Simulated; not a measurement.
Species: O₂, charge 0, triplet. O2 (SMILES O=O, triplet).
B3LYP-D3(BJ)/def2-TZVP minimum from the program:
```
O
O 1 1.2043
```
Charge 0, spin multiplicity 3.

Total energies in hartree. UHF or UKS for unpaired electrons; spin-orbit terms are left out. Correlated methods leave the cores frozen. No relativity. The UHF reference of O2 (O=O, triplet) is spin-contaminated (<S^2> up to 0.05 over the pure value in the sets run).

| species | HF/cc-pVTZ | CCSD(T)/cc-pVTZ | HF/cc-pVQZ | CCSD(T)/cc-pVQZ | CCSDT(Q)/cc-pVTZ |
|---|---|---|---|---|---|
| 1: O2 (SMILES O=O, triplet) | -149.67572 | -150.12895 | -149.68796 | -150.17387 | -150.13073 |
| 2: O (triplet) | -74.81176 | -74.97396 | -74.81729 | -74.99357 | -74.97430 |

Task: Work out the enthalpy of formation at 298 K (by atomisation, with harmonic B3LYP-D3(BJ) thermal terms and the atoms' measured values of the G2/97 table; no spin-orbit terms) in kJ/mol: take Hartree-Fock from cc-pVQZ, extrapolate the CCSD(T) correlation energy as X^-3 (X = 3, 4), and add CCSDT(Q) - CCSD(T) in cc-pVTZ. The further terms named in the bracket sum to +0.19173 hartree. 1 hartree = 2625.5 kJ/mol.

Result: 
Species 1: correlation (64·(-0.48591) - 27·(-0.45323))/37 = -0.50976; step -0.00178; E1 = -149.68796 + (-0.50976) + (-0.00178) = -150.19950
Species 2: correlation (64·(-0.17628) - 27·(-0.16220))/37 = -0.18655; step -0.00034; E2 = -74.81729 + (-0.18655) + (-0.00034) = -75.00418
+1·E1 -2·E2 +0.19173 = 0.00059 hartree = 1.6 kJ/mol. Measured: 0.0 kcal/mol, 0.0 kJ/mol (G2/97 table in ASE (Curtiss et al.)); atomic spin-orbit terms, which the calculations lack, would raise the computed values. The composite differs from it by +1.6 kJ/mol; core, relativistic and spin-orbit terms are not in it.
